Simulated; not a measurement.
In PBEsol (plane waves, PAW), BaTiO3 in the tetragonal phase (P4mm; Ba on 1b, Ti on 1a, O on 2c, O on 1a) relaxes to a = 3.955 Å, c = 4.046 Å. Ba has 12 nearest neighbours from 2.77 Å (cuboctahedral). Its formation energy from the elements is -3180 meV/atom, with no fitted shifts.

The Kohn–Sham gap is 1.85 eV (indirect). The valence maximum lies at A and the conduction minimum at Γ. HSE06 on the same cell gives 3.34 eV. Gap from PBEsol with spin–orbit coupling: 1.85 eV. The electron mass is 0.40, 0.40, 7.5 mₑ (principal values). The hole mass is 0.80, 0.80, 22 mₑ (principal values).

The bulk modulus is 122 GPa. Perturbation theory gives ε∞ = 6.44 (xx = yy), 5.73 (zz). Born charges are Ba +2.79, Ti +6.60, O -3.24 to -2.91 e.

Measured, for comparison: gap (eV) 3.26 [optical gap; temperature not stated; as given in Jiangang He, Cesare Franchini, Journal of Physics Condensed Matter (2017), arXiv:1706.08159] against 1.85 (1.85 with spin–orbit coupling); HSE06 3.34. The calculation is for a static lattice.

Symmetry was held in the PBEsol relaxation. No spin polarisation was allowed. The references are the lowest solids computed at this level, not always the standard phases (solids in place of the gases). Scalar-relativistic: spin–orbit coupling is off unless named, which matters more the heavier the elements.

Potentials: the earlier of the program's two PAW sets. The files were generated under PBE; for other functionals the program regenerates the frozen cores, and for LDA and PBEsol the local potential too.
